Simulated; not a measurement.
## Computed properties of TiSi2

TiSi$_{2}$:
```
CELL_PARAMETERS angstrom
      0.00000     4.06118     4.22194
      2.36167     0.00000     4.22194
      2.36167     4.06118     0.00000
ATOMIC_POSITIONS crystal
  Ti 0.50000 0.50000 0.50000
  Ti 0.75000 0.75000 0.75000
  Si 0.83609 0.16391 0.83609
  Si 0.16391 0.83609 0.16391
  Si 0.41391 0.08609 0.41391
  Si 0.08609 0.41391 0.08609
```

Space group Fddd (No. 70); conventional cell a = 4.723 Å, b = 8.122 Å, c = 8.444 Å, α = 90.00°, β = 90.00°, γ = 90.00°.

Method: LDA in a plane-wave PAW code. Structure relaxed to zero pressure with the same functional. Other levels are named where they apply.

### Cell and energy

```json
{
  "volume_per_atom": "13.50 Å³",
  "density": "4.27 g/cm³",
  "Formation energy from the elements (no fitted shifts)": "-0.66 eV/atom"
}
```

### Electronic structure

```json
{
 "electronic_character": "metallic (no gap)",
 "Density of states at the Fermi level": "0.37 states/eV per atom (mean over ±0.08 eV)"
}
```

### Mechanics

```json
{
 "Bulk modulus (Birch–Murnaghan fit)": "157 GPa",
 "Pressure derivative B′": "4.3"
}
```

Measured values beside these (the calculation is for a static lattice, so differences also hold thermal and zero-point effects unless the basis says static lattice):

| quantity | measured | LDA | basis and source |
|---|---|---|---|
| ΔH_f (eV/atom) | -0.59 | -0.66 | room temperature; 298 K; as given in Amanda Wang, Ryan Kingsbury, Matthew McDermott et al., Scientific Reports (2021), doi:10.1038/s41598-021-94550-5 |

The cell was relaxed with LDA under the symmetry of its start. No spin polarisation was allowed. The references are the lowest solids computed at this level, not always the standard phases.

Potentials: the earlier of the program's two PAW sets. The files were generated under PBE; for other functionals the program regenerates the frozen cores, and for LDA and PBEsol the local potential too.
